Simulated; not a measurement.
**Computed properties of SnS**

SnS:
```
CELL_PARAMETERS angstrom
     10.98687     0.00000     0.00000
      0.00000     3.95322     0.00000
      0.00000     0.00000     4.18703
ATOMIC_POSITIONS crystal
  Sn 0.11795 0.25000 0.10976
  Sn 0.38205 0.75000 0.60976
  Sn 0.88205 0.75000 0.89024
  Sn 0.61795 0.25000 0.39024
  S  0.85389 0.25000 0.47370
  S  0.64611 0.75000 0.97370
  S  0.14611 0.75000 0.52630
  S  0.35389 0.25000 0.02630
```

Space group Pnma (No. 62); conventional cell a = 10.987 Å, b = 3.953 Å, c = 4.187 Å, α = β = γ = 90.00°.

Method: DFT-LDA with PAW potentials. Geometry: relaxed at this level of theory. Other levels are named where they apply.

Cell and energy:

```
Quantity                                                            Result
-----------------------------------------------------  -------------------
Volume per atom                                                   22.73 Å³
Density                                                         5.51 g/cm³
Formation energy from the elements (no fitted shifts)  -48 kJ/mol of atoms
```

Electronic structure:

```
Property                                                                                                                                             Value
------------------------------------------------  --------------------------------------------------------------------------------------------------------
Band gap                                                                                                                                0.51 eV (indirect)
Valence-band maximum                              on the Γ–Z line, 86 % of the way from Γ (k = 0.000, 0.000, 0.432 in fractions of the reciprocal vectors)
Conduction-band minimum                                        off the standard path, at k = (-0.026, 0.312, 0.000) in fractions of the reciprocal vectors
Smallest direct gap on the standard path                                                                                                           0.62 eV
Electron effective mass                                                                                             0.072, 0.17, 3.2 mₑ (principal values)
Electron effective mass with spin–orbit coupling                                                                    0.071, 0.16, 2.1 mₑ (principal values)
Hole effective mass                                                                                                  0.13, 0.13, 1.6 mₑ (principal values)
Hole effective mass with spin–orbit coupling                                                                         0.13, 0.13, 1.7 mₑ (principal values)
HSE06 gap on the LDA cell                                                                                                                          0.83 eV
Gap with spin–orbit coupling                                                                                                                       0.48 eV
```

Mechanics:

```
Quantity                                                                                                                                           Value
--------------------------------------------  ----------------------------------------------------------------------------------------------------------
Bulk modulus (Birch–Murnaghan fit)                                                                                                              425 kbar
Pressure derivative B′                                                                                                                               6.7
Elastic constants (relaxed ions, GPa)         C11 = 79.6, C22 = 97.5, C33 = 52.1, C12 = 23.5, C13 = 28.1, C23 = 42.4, C44 = 49.6, C55 = 26.8, C66 = 27.5
Mechanical stability                                                                                              stable (all eigenvalues of C positive)
Hill bulk and shear moduli                                                                                                             44.9 and 26.9 GPa
Young's modulus                                                                                                                                 67.2 GPa
Poisson's ratio                                                                                                                                     0.25
Debye temperature from the elastic constants                                                                                                       258 K
```

Charges:

```
Property                     Value
-------------  -------------------
Bader charges  Sn +0.92, S -0.92 e
```

Measured values beside these (the calculation is for a static lattice, so differences also hold thermal and zero-point effects unless the basis says static lattice):

| quantity | measured | LDA | basis and source |
|---|---|---|---|
| gap (eV) | 1.08 | 0.51 (0.48 with spin–orbit coupling); HSE06 0.83 | compiled measured gap; kind and temperature not stated; temperature not stated; as given in Manish Kothakonda, Aaron D. Kaplan, Eric B. Isaacs et al., ACS Materials Au (2022), arXiv:2208.02841 |

The LDA relaxation kept the symmetry of its start. A crystal of weakly bound layers computed without a dispersion correction: the cell and the soft elastic constants depend strongly on that. The references are the lowest solids computed at this level, not always the standard phases. Spin–orbit coupling is left out wherever it is not named.

Potentials: the later of the program's two PAW sets.
